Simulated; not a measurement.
We consider chalcopyrite AgGaSe2, described by PBE-D3(BJ) (PAW).

Run with plane-wave cutoff 520 eV, 8×8×8 k mesh, Fermi–Dirac smearing 0.01 eV, no spin polarisation, scalar-relativistic PAW data made under PBE.

Cell (relaxed at this level):

```yaml
crystal:
  lattice:
    - [-2.98793, 2.98793, 5.52283]
    - [2.98793, -2.98793, 5.52283]
    - [2.98793, 2.98793, -5.52283]
  atoms:
    - { symbol: Ga, position: [0.50000, 0.50000, 0.00000] }
    - { symbol: Ga, position: [0.25000, 0.75000, 0.50000] }
    - { symbol: Ag, position: [0.00000, 0.00000, 0.00000] }
    - { symbol: Ag, position: [0.75000, 0.25000, 0.50000] }
    - { symbol: Se, position: [0.87500, 0.84760, 0.47260] }
    - { symbol: Se, position: [0.15240, 0.62500, 0.02740] }
    - { symbol: Se, position: [0.37500, 0.40240, 0.52740] }
    - { symbol: Se, position: [0.59760, 0.12500, 0.97260] }
```

### Question
Predict the bulk modulus, band gap and pressure derivative B′ of the bulk modulus.

### Answer

- bulk modulus = 57.0 GPa
- band gap = 0.32 eV
- pressure derivative B′ of the bulk modulus = 4.7

Measured, for comparison: band gap 1.83 eV (temperature not stated, no zero-point or thermal correction, direct or pseudo-direct at Γ; as tabulated in Ghosh et al. (2024), arXiv:2401.16805).

Note: the bulk modulus comes from volumes at which shape and atoms were relaxed.

Spin–orbit coupling is not included.

Static lattice: no zero-point or thermal effects.

It cost roughly 15 core-minutes of CPU time.
